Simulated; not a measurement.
# Li₂− (quartet): one geometry, many settings at distance Li1–Li2 = 2.589 Å, part 2 of 2

Gaussian basis; the settings change from run to run.

### 5 CCSDT on ROHF/cc-pVTZ-DK

in.yaml reads:

```yaml
crystal:
  periodic: [false, false, false]
  atoms:
    - {symbol: Li, position_ang: [0.000000, 0.000000, 0.000000]}
    - {symbol: Li, position_ang: [0.000000, 0.000000, 2.589000]}
basis:
  gaussian: {orbitals: cc-pVTZ-DK}
total_charge: -1
magnetization: {spin_polarized: false, initial_magnetization: 3}
correlation: {method: ccsdt, electrons: outside_noble_gas}
output: {forces: true}
```

On the command line:

```sh
$ dft run in.yaml --threads 1 --pin off --events-out ev --progress --plain --max-ram 2393MiB
```

Log:

```text
Functional definition: HF
  name "HF"
  cite "Fock, Z. Phys. 61, 126 (1930) doi:10.1007/BF01340294"
  parent pbe
  exchange = exact_x
  correlation = 0
669 factors; integrals over basis functions are off by at most 1.3e-7 eV
mean field evaluation 1: about -403.0398 eV, gradient 4.3e0 eV
mean field evaluation 2: about -403.0647 eV, gradient 4.3e0 eV
mean field evaluation 4: about -404.2572 eV, gradient 5.2e-1 eV
mean field evaluation 8: about -404.2777 eV, gradient 8.7e-3 eV
mean field evaluation 16: about -404.2974 eV, gradient 2.0e-1 eV
mean field evaluation 32: about -404.2469 eV, gradient 5.1e-1 eV
mean field evaluation 64: about -404.2777 eV, gradient 1.7e-2 eV
mean field evaluation 96: about -403.4044 eV, gradient 2.8e-3 eV
mean field evaluation 128: about -404.3268 eV, gradient 2.8e-2 eV
mean field evaluation 160: about -403.9726 eV, gradient 1.1e0 eV
mean field evaluation 192: about -403.9295 eV, gradient 3.1e-1 eV
mean field evaluation 224: about -403.9851 eV, gradient 1.5e0 eV
mean field evaluation 256: about -403.9368 eV, gradient 3.6e-1 eV
mean field evaluation 288: about -404.2777 eV, gradient 8.8e-3 eV
mean field evaluation 320: about -404.3270 eV, gradient 5.6e-6 eV
mean field evaluation 352: about -404.3270 eV, gradient 3.3e-3 eV
mean field evaluation 384: about -403.9320 eV, gradient 8.7e-2 eV
mean field evaluation 416: about -402.8632 eV, gradient 1.3e-1 eV
mean field evaluation 448: about -402.8589 eV, gradient 2.3e-1 eV
mean field evaluation 480: about -402.8723 eV, gradient 1.1e-2 eV
mean field evaluation 512: about -402.8416 eV, gradient 3.0e-1 eV
mean field evaluation 544: about -402.6792 eV, gradient 9.4e-2 eV
mean field evaluation 576: about -402.0695 eV, gradient 2.9e0 eV
mean field evaluation 608: about -402.8619 eV, gradient 2.7e-2 eV
mean field evaluation 640: about -401.9252 eV, gradient 4.9e-1 eV
mean field evaluation 672: about -401.8959 eV, gradient 1.2e-2 eV
mean field evaluation 704: about -401.7913 eV, gradient 1.2e0 eV
mean field evaluation 736: about -401.3997 eV, gradient 8.0e-3 eV
mean field evaluation 768: about -400.9909 eV, gradient 1.9e-1 eV
mean field evaluation 800: about -404.2473 eV, gradient 9.0e-1 eV
mean field evaluation 832: about -402.1074 eV, gradient 1.6e0 eV
mean field evaluation 864: about -403.4044 eV, gradient 9.6e-3 eV
mean field evaluation 896: about -402.8722 eV, gradient 2.8e-2 eV
mean field evaluation 928: about -401.6855 eV, gradient 2.0e0 eV
mean field evaluation 960: about -402.8626 eV, gradient 7.7e-2 eV
mean field evaluation 992: about -402.8618 eV, gradient 3.3e-2 eV
mean field evaluation 1024: about -402.8618 eV, gradient 2.9e-2 eV
mean field evaluation 1056: about -402.8616 eV, gradient 7.4e-3 eV
mean field evaluation 1088: about -402.4873 eV, gradient 2.0e-1 eV
mean field evaluation 1120: about -402.4852 eV, gradient 1.3e-1 eV
mean field evaluation 1152: about -401.9995 eV, gradient 4.6e-2 eV
mean field evaluation 1184: about -401.9996 eV, gradient 7.7e-4 eV
mean field evaluation 1216: about -401.6366 eV, gradient 7.1e-1 eV
mean field evaluation 1248: about -404.2760 eV, gradient 2.2e-1 eV
mean field evaluation 1280: about -403.9336 eV, gradient 2.2e-3 eV
mean field evaluation 1312: about -403.4045 eV, gradient 4.0e-2 eV
mean field evaluation 1344: about -402.8621 eV, gradient 6.9e-2 eV
mean field evaluation 1376: about -402.6782 eV, gradient 3.7e-3 eV
mean field evaluation 1408: about -402.5969 eV, gradient 1.9e-2 eV
mean field evaluation 1440: about -403.3895 eV, gradient 9.0e-2 eV
mean field -404.32701204 eV, -14.8587436299 hartree, gradient 5.6e-6 eV, S^2 3.750000; 37 other end points of the search recorded, 0 dependent functions left out
mean field evaluation 1472: about -404.2082 eV, gradient 8.7e-1 eV
mean field evaluation 1504: about -403.9881 eV, gradient 1.4e0 eV
mean field evaluation 1536: about -404.2610 eV, gradient 4.8e-1 eV
mean field evaluation 1568: about -403.9309 eV, gradient 3.9e-1 eV
determinant -404.32701204 eV, -14.8587436299 hartree, with singles and doubles -404.59927685 eV, -14.8687491769 hartree
determinant -404.27844355 eV, -14.8569587705 hartree, with singles and doubles -404.45053630 eV, -14.8632830625 hartree
determinant -404.27766462 eV, -14.8569301457 hartree, with singles and doubles -404.67031623 eV, -14.8713598261 hartree
determinant -403.93361364 eV, -14.8442865054 hartree, with singles and doubles -404.31387700 eV, -14.8582609261 hartree
determinant -403.40442156 eV, -14.8248390549 hartree, with singles and doubles -403.82016469 eV, -14.8401173332 hartree
determinant -402.87231078 eV, -14.8052843444 hartree, with singles and doubles -403.15833662 eV, -14.8157956001 hartree
determinant -402.86163946 eV, -14.8048921807 hartree, with singles and doubles -403.13320649 eV, -14.8148720850 hartree
determinant -402.67820994 eV, -14.7981512700 hartree, with singles and doubles -403.02488702 eV, -14.8108914179 hartree
determinant -402.59694211 eV, -14.7951647325 hartree, with singles and doubles -403.03550489 eV, -14.8112816173 hartree
determinant -402.48332412 eV, -14.7909893484 hartree, with singles and doubles -402.85797690 eV, -14.8047575843 hartree
determinant -401.99962576 eV, -14.7732137616 hartree, with singles and doubles -402.19890657 eV, -14.7805371964 hartree
determinant -401.91251406 eV, -14.7700124658 hartree, with singles and doubles -402.30573549 eV, -14.7844630865 hartree
determinant -401.89580785 eV, -14.7693985239 hartree, with singles and doubles -402.13154120 eV, -14.7780615647 hartree
determinant -401.80679131 eV, -14.7661272261 hartree, with singles and doubles -402.17630903 eV, -14.7797067520 hartree
determinant -401.59486053 eV, -14.7583389136 hartree, with no singles and doubles
determinant -401.39967247 eV, -14.7511658848 hartree, with singles and doubles -401.85380942 eV, -14.7678551097 hartree
determinant -401.38837114 eV, -14.7507505685 hartree, with no singles and doubles
determinant -401.33051505 eV, -14.7486243964 hartree, with singles and doubles -401.65041296 eV, -14.7603804280 hartree
determinant -400.99209335 eV, -14.7361876283 hartree, with singles and doubles -401.22795219 eV, -14.7448552808 hartree
determinant -404.32701204 eV, -14.8587436299 hartree, with singles and doubles -404.60578465 eV, -14.8689883343 hartree
determinant -404.27844355 eV, -14.8569587705 hartree, with singles and doubles -404.45204575 eV, -14.8633385339 hartree
determinant -404.27766462 eV, -14.8569301457 hartree, with singles and doubles -404.66603624 eV, -14.8712025394 hartree
determinant -403.93361364 eV, -14.8442865054 hartree, with singles and doubles -404.31158824 eV, -14.8581768157 hartree
determinant -403.40442156 eV, -14.8248390549 hartree, with singles and doubles -403.84365007 eV, -14.8409804050 hartree
determinant -402.87231078 eV, -14.8052843444 hartree, with singles and doubles -403.13501386 eV, -14.8149385048 hartree
determinant -402.86163946 eV, -14.8048921807 hartree, with singles and doubles -403.13143944 eV, -14.8148071472 hartree
determinant -402.67820994 eV, -14.7981512700 hartree, with singles and doubles -403.03843678 eV, -14.8113893624 hartree
determinant -402.59694211 eV, -14.7951647325 hartree, with singles and doubles -403.03273369 eV, -14.8111797777 hartree
determinant -402.48332412 eV, -14.7909893484 hartree, with singles and doubles -402.85356562 eV, -14.8045954727 hartree
determinant -401.99962576 eV, -14.7732137616 hartree, with singles and doubles -402.20272953 eV, -14.7806776875 hartree
determinant -401.91251406 eV, -14.7700124658 hartree, with singles and doubles -402.31941581 eV, -14.7849658292 hartree
determinant -401.89580785 eV, -14.7693985239 hartree, with singles and doubles -402.14274839 eV, -14.7784734211 hartree
determinant -401.80679131 eV, -14.7661272261 hartree, with singles and doubles -402.18024818 eV, -14.7798515129 hartree
determinant -404.32701204 eV, -14.8587436299 hartree, with singles and doubles -404.65797557 eV, -14.8709063151 hartree
determinant -404.27844355 eV, -14.8569587705 hartree, with singles and doubles -404.45293814 eV, -14.8633713285 hartree
determinant -404.27766462 eV, -14.8569301457 hartree, with singles and doubles -404.66703163 eV, -14.8712391192 hartree
determinant -403.93361364 eV, -14.8442865054 hartree, with singles and doubles -404.31202589 eV, -14.8581928988 hartree
mean field evaluation 1600: about -404.2694 eV, gradient 7.8e-2 eV
2 core orbitals not correlated: weight in the atoms' cores, before any rotation towards them, 1.000 or more for the frozen orbitals, at most 0.000 for the correlated occupied ones
reference -404.27766462 eV, -14.8569301457 hartree; 3, 0 occupied and 55, 58 virtual orbitals, 669 factors
second order -0.21177172 eV of doubles, -0.00000000 eV of singles
cycle   1  -0.29858109 eV  change   -8.7e-2 eV  update   5.9e-2
cycle   2  -0.39394112 eV  change   -9.5e-2 eV  update   3.5e-2
cycle   3  -0.40321078 eV  change   -9.3e-3 eV  update   1.0e-2
cycle   4  -0.40967622 eV  change   -6.5e-3 eV  update   3.9e-3
cycle   5  -0.40564461 eV  change    4.0e-3 eV  update   1.4e-3
cycle   6  -0.40680603 eV  change   -1.2e-3 eV  update   5.1e-4
cycle   7  -0.40670870 eV  change    9.7e-5 eV  update   1.5e-4
cycle   8  -0.40661332 eV  change    9.5e-5 eV  update   4.8e-5
cycle   9  -0.40668448 eV  change   -7.1e-5 eV  update   2.0e-5
cycle  10  -0.40665903 eV  change    2.5e-5 eV  update   8.9e-6
cycle  11  -0.40665997 eV  change   -9.4e-7 eV  update   1.5e-6
cycle  12  -0.40666017 eV  change   -1.9e-7 eV  update   5.6e-7
cycle  13  -0.40666010 eV  change    6.8e-8 eV  update   1.9e-7
the calculation of the forces begins
Total energy: -404.68432472 eV, -14.8718746286 hartree
Relativity: scalar
Atom 0 at     0.000000     0.000000     0.000000 Å, force    -0.000000     0.000000    -0.513068 eV/Å
Atom 1 at     0.000000     0.000000     2.589000 Å, force     0.000000     0.000000     0.513068 eV/Å
Dipole moment:    -0.000000     0.000000    -0.000000 e Å
```

Wall time 59 s (1 thread of Arm Neoverse V1, shared host); peak memory 0.56 GiB.

From the report: correlation -0.4067 eV; T1 0.015; largest double amplitude 0.15.

### 6 CCSDT(Q) on UHF/6-31++G**

in.yaml reads:

```yaml
crystal:
  periodic: [false, false, false]
  atoms:
    - {symbol: Li, position_ang: [0.000000, 0.000000, 0.000000]}
    - {symbol: Li, position_ang: [0.000000, 0.000000, 2.589000]}
basis:
  gaussian: {orbitals: "6-31++G**"}
total_charge: -1
magnetization: {spin_polarized: true, initial_magnetization: 3}
hamiltonian: {pseudopotentials: {relativity: scalar}}
correlation: {method: ccsdt_q, electrons: valence}
output: {forces: true}
```

Launched as before.

Log:

```text
Functional definition: HF
  name "HF"
  cite "Fock, Z. Phys. 61, 126 (1930) doi:10.1007/BF01340294"
  parent pbe
  exchange = exact_x
  correlation = 0
579 factors; integrals over basis functions are off by at most 1.1e-7 eV
mean field evaluation 1: about -403.0325 eV, gradient 2.8e0 eV
mean field evaluation 2: about -403.0421 eV, gradient 2.8e0 eV
mean field evaluation 4: about -403.4644 eV, gradient 2.8e-1 eV
mean field evaluation 8: about -403.4689 eV, gradient 1.0e-1 eV
mean field evaluation 16: about -403.4703 eV, gradient 2.5e-4 eV
mean field evaluation 32: about -404.1940 eV, gradient 1.3e-2 eV
mean field evaluation 64: about -404.0468 eV, gradient 1.3e0 eV
mean field evaluation 96: about -404.1830 eV, gradient 3.1e-1 eV
mean field evaluation 128: about -404.1880 eV, gradient 6.7e-6 eV
mean field evaluation 160: about -404.1296 eV, gradient 3.1e-5 eV
mean field evaluation 192: about -403.3492 eV, gradient 2.9e-4 eV
mean field evaluation 224: about -404.1267 eV, gradient 1.6e-1 eV
mean field evaluation 256: about -403.6736 eV, gradient 2.5e-1 eV
mean field evaluation 288: about -404.1936 eV, gradient 8.7e-2 eV
mean field evaluation 320: about -403.9972 eV, gradient 1.1e0 eV
mean field evaluation 352: about -404.1262 eV, gradient 2.8e-1 eV
mean field evaluation 384: about -403.8883 eV, gradient 1.1e0 eV
mean field evaluation 416: about -404.1296 eV, gradient 8.2e-6 eV
mean field evaluation 448: about -403.7977 eV, gradient 4.1e-3 eV
mean field evaluation 480: about -404.1880 eV, gradient 1.2e-5 eV
mean field evaluation 512: about -404.1922 eV, gradient 4.8e-2 eV
mean field evaluation 544: about -403.4693 eV, gradient 2.8e-2 eV
mean field evaluation 576: about -403.7993 eV, gradient 5.1e-2 eV
mean field evaluation 608: about -403.3492 eV, gradient 2.2e-3 eV
mean field evaluation 640: about -403.1697 eV, gradient 5.7e-2 eV
mean field evaluation 672: about -402.8575 eV, gradient 1.0e0 eV
mean field evaluation 704: about -401.4887 eV, gradient 2.3e-4 eV
mean field evaluation 736: about -403.2476 eV, gradient 3.1e-4 eV
mean field evaluation 768: about -401.5755 eV, gradient 2.8e0 eV
mean field evaluation 800: about -401.2623 eV, gradient 1.9e0 eV
mean field evaluation 832: about -401.4956 eV, gradient 4.6e-1 eV
mean field evaluation 864: about -401.3521 eV, gradient 1.6e-1 eV
mean field evaluation 896: about -404.1296 eV, gradient 2.7e-3 eV
mean field evaluation 928: about -403.4495 eV, gradient 2.6e-1 eV
mean field evaluation 960: about -403.6435 eV, gradient 1.7e-2 eV
mean field evaluation 992: about -403.2612 eV, gradient 2.6e-1 eV
mean field evaluation 1024: about -401.4607 eV, gradient 2.0e0 eV
mean field evaluation 1056: about -401.7433 eV, gradient 7.8e-1 eV
mean field evaluation 1088: about -401.1707 eV, gradient 1.3e-1 eV
mean field evaluation 1120: about -401.5108 eV, gradient 7.3e-1 eV
mean field evaluation 1152: about -401.5319 eV, gradient 6.0e-2 eV
mean field evaluation 1184: about -404.1296 eV, gradient 5.4e-4 eV
mean field evaluation 1216: about -403.1759 eV, gradient 6.5e-3 eV
mean field evaluation 1248: about -403.0092 eV, gradient 9.6e-1 eV
mean field evaluation 1280: about -403.2469 eV, gradient 4.2e-3 eV
mean field evaluation 1312: about -403.3377 eV, gradient 2.6e-3 eV
mean field evaluation 1344: about -403.2444 eV, gradient 9.8e-5 eV
mean field evaluation 1376: about -402.5582 eV, gradient 4.1e-2 eV
mean field evaluation 1408: about -402.1425 eV, gradient 1.7e0 eV
mean field evaluation 1440: about -401.5313 eV, gradient 1.5e-1 eV
mean field evaluation 1472: about -401.1330 eV, gradient 6.3e-1 eV
mean field evaluation 1504: about -403.7687 eV, gradient 5.5e-1 eV
mean field evaluation 1536: about -403.4952 eV, gradient 5.5e-1 eV
mean field evaluation 1568: about -403.4405 eV, gradient 1.5e0 eV
mean field evaluation 1600: about -403.1121 eV, gradient 1.5e0 eV
mean field evaluation 1632: about -402.4443 eV, gradient 3.0e-2 eV
mean field evaluation 1664: about -401.5316 eV, gradient 6.9e-3 eV
mean field evaluation 1696: about -401.2943 eV, gradient 2.2e-2 eV
mean field evaluation 1728: about -403.0279 eV, gradient 1.5e0 eV
mean field evaluation 1760: about -403.3345 eV, gradient 1.8e0 eV
mean field evaluation 1792: about -403.7342 eV, gradient 2.4e-1 eV
mean field evaluation 1824: about -402.4486 eV, gradient 2.3e-1 eV
mean field -404.19415298 eV, -14.8538611494 hartree, gradient 2.2e-6 eV, S^2 3.750006; 50 other end points of the search recorded, 0 dependent functions left out
determinant -404.19415298 eV, -14.8538611494 hartree, with singles and doubles -404.43959978 eV, -14.8628811528 hartree
determinant -404.18797194 eV, -14.8536340005 hartree, with singles and doubles -404.40893380 eV, -14.8617541989 hartree
determinant -404.12961135 eV, -14.8514892880 hartree, with singles and doubles -404.50589134 eV, -14.8653173230 hartree
determinant -403.79767419 eV, -14.8392908226 hartree, with singles and doubles -404.16775694 eV, -14.8528911129 hartree
determinant -403.64343488 eV, -14.8336226326 hartree, with singles and doubles -403.93953780 eV, -14.8445042142 hartree
determinant -403.47025136 eV, -14.8272582555 hartree, with singles and doubles -403.77325915 eV, -14.8383935862 hartree
determinant -403.34924013 eV, -14.8228111749 hartree, with singles and doubles -403.63473003 eV, -14.8333027353 hartree
determinant -403.33771683 eV, -14.8223877015 hartree, with singles and doubles -403.61441863 eV, -14.8325563052 hartree
determinant -403.24756535 eV, -14.8190746958 hartree, with singles and doubles -403.44636877 eV, -14.8263805865 hartree
determinant -403.24440037 eV, -14.8189583846 hartree, with singles and doubles -403.43592092 eV, -14.8259966352 hartree
determinant -403.17591400 eV, -14.8164415571 hartree, with singles and doubles -403.47497490 eV, -14.8274318425 hartree
determinant -403.14140655 eV, -14.8151734317 hartree, with singles and doubles -403.33273993 eV, -14.8222048036 hartree
determinant -403.02547478 eV, -14.8109130176 hartree, with singles and doubles -403.26935935 eV, -14.8198756102 hartree
determinant -402.55772326 eV, -14.7937234664 hartree, with singles and doubles -402.59206606 eV, -14.7949855409 hartree
determinant -402.51823477 eV, -14.7922722912 hartree, with singles and doubles -402.70462839 eV, -14.7991221305 hartree
determinant -402.44546378 eV, -14.7895980067 hartree, with singles and doubles -402.53577470 eV, -14.7929168718 hartree
determinant -401.53160242 eV, -14.7560142210 hartree, with singles and doubles -401.72580721 eV, -14.7631511155 hartree
determinant -401.51589651 eV, -14.7554370396 hartree, with singles and doubles -401.65804354 eV, -14.7606608464 hartree
determinant -401.48870872 eV, -14.7544379067 hartree, with singles and doubles -401.62216089 eV, -14.7593421834 hartree
determinant -401.48020276 eV, -14.7541253184 hartree, with singles and doubles -401.63752975 eV, -14.7599069786 hartree
determinant -401.36733139 eV, -14.7499773720 hartree, with singles and doubles -401.51387063 eV, -14.7553625896 hartree
determinant -401.29435721 eV, -14.7472956204 hartree, with singles and doubles -401.46391930 eV, -14.7535269122 hartree
determinant -401.16793576 eV, -14.7426497180 hartree, with singles and doubles -401.66359753 eV, -14.7608649517 hartree
determinant -401.13105276 eV, -14.7412942926 hartree, with singles and doubles -401.49143536 eV, -14.7545381087 hartree
determinant -404.19415298 eV, -14.8538611494 hartree, with singles and doubles -404.44341367 eV, -14.8630213109 hartree
determinant -404.18797194 eV, -14.8536340005 hartree, with singles and doubles -404.41407308 eV, -14.8619430640 hartree
determinant -404.12961135 eV, -14.8514892880 hartree, with singles and doubles -404.50716681 eV, -14.8653641954 hartree
determinant -403.79767419 eV, -14.8392908226 hartree, with singles and doubles -404.16868514 eV, -14.8529252233 hartree
determinant -403.64343488 eV, -14.8336226326 hartree, with singles and doubles -403.94189265 eV, -14.8445907531 hartree
determinant -403.47025136 eV, -14.8272582555 hartree, with singles and doubles -403.77414136 eV, -14.8384260072 hartree
determinant -403.34924013 eV, -14.8228111749 hartree, with singles and doubles -403.64178686 eV, -14.8335620689 hartree
determinant -403.33771683 eV, -14.8223877015 hartree, with singles and doubles -403.61617802 eV, -14.8326209613 hartree
determinant -404.19415298 eV, -14.8538611494 hartree, with singles and doubles -404.41370552 eV, -14.8619295563 hartree
determinant -404.18797194 eV, -14.8536340005 hartree, with singles and doubles -404.41413691 eV, -14.8619454096 hartree
determinant -404.12961135 eV, -14.8514892880 hartree, with singles and doubles -404.50734615 eV, -14.8653707861 hartree
determinant -403.79767419 eV, -14.8392908226 hartree, with singles and doubles -404.16861136 eV, -14.8529225123 hartree
reference -404.12961135 eV, -14.8514892880 hartree; 5, 2 occupied and 33, 36 virtual orbitals, 579 factors
second order -0.22064185 eV of doubles, -0.00000000 eV of singles
cycle   1  -0.29767904 eV  change   -7.7e-2 eV  update   5.8e-2
cycle   2  -0.38219670 eV  change   -8.5e-2 eV  update   3.4e-2
cycle   3  -0.38884093 eV  change   -6.6e-3 eV  update   1.0e-2
cycle   4  -0.39338000 eV  change   -4.5e-3 eV  update   4.1e-3
cycle   5  -0.39182141 eV  change    1.6e-3 eV  update   1.8e-3
cycle   6  -0.39171241 eV  change    1.1e-4 eV  update   7.2e-4
cycle   7  -0.39204150 eV  change   -3.3e-4 eV  update   2.7e-4
cycle   8  -0.39194468 eV  change    9.7e-5 eV  update   1.2e-4
cycle   9  -0.39190709 eV  change    3.8e-5 eV  update   4.8e-5
cycle  10  -0.39192898 eV  change   -2.2e-5 eV  update   2.5e-5
cycle  11  -0.39192699 eV  change    2.0e-6 eV  update   1.2e-5
cycle  12  -0.39192570 eV  change    1.3e-6 eV  update   6.3e-6
cycle  13  -0.39192545 eV  change    2.5e-7 eV  update   1.9e-6
cycle  14  -0.39192604 eV  change   -5.9e-7 eV  update   8.8e-7
cycle  15  -0.39192600 eV  change    3.4e-8 eV  update   3.3e-7
perturbative correction -0.00004311 eV, -0.0000015843 hartree
the calculation of the forces begins
Total energy: -404.52158046 eV, -14.8658938872 hartree
Relativity: scalar
Atom 0 at     0.000000     0.000000     0.000000 Å, force     0.000000    -0.000000    -0.562163 eV/Å
Atom 1 at     0.000000     0.000000     2.589000 Å, force     0.000000     0.000000     0.562163 eV/Å
Dipole moment:     0.000000    -0.000000    -0.000000 e Å
```

It took 67 s on 1 thread of Arm Neoverse V1, shared host; peak memory 0.87 GiB.

From the report: ⟨S²⟩ of the determinant 3.750 (pure quartet: 3.75); correlation -0.3920 eV; T1 0.012; largest double amplitude 0.13.

### 7 All runs side by side

 † marks a result that the program doubts.

| level | correlated | functions | energy (eV) | time |
| --- | --- | --- | --- | --- |
| CCSDT(Q)/B on ROHF/6-31G* | all | 30 | -404.2376 | 27 s |
| NEVPT2(3,7)/def2-TZVP † | valence | 28 | -405.6063 | 0.66 s |
| NEVPT2(5,8)/cc-pVDZ † | all | 28 | -404.4900 | 16 s |
| CCSDT on ROHF/cc-pVTZ-DK | outside noble gas | 60 | -404.6843 | 59 s |
| CCSDT(Q) on UHF/6-31++G** (relativity set) | valence | 38 | -404.5216 | 67 s |

### 8 What came out

This closing draws on all 2 parts.

| quantity | value |
| --- | --- |
| runs | 5 |
| quickest | NEVPT2(3,7)/def2-TZVP †, 0.66 s |
| slowest | CCSDT(Q) on UHF/6-31++G** (relativity set), 67 s |

What this shows: Total energies in different bases, with other cores or another treatment of relativity can't be set against each other. CCSDT(Q) on UHF/6-31++G** (relativity set) took 102 times as long as NEVPT2(3,7)/def2-TZVP †; the jobs differ in more than the method.
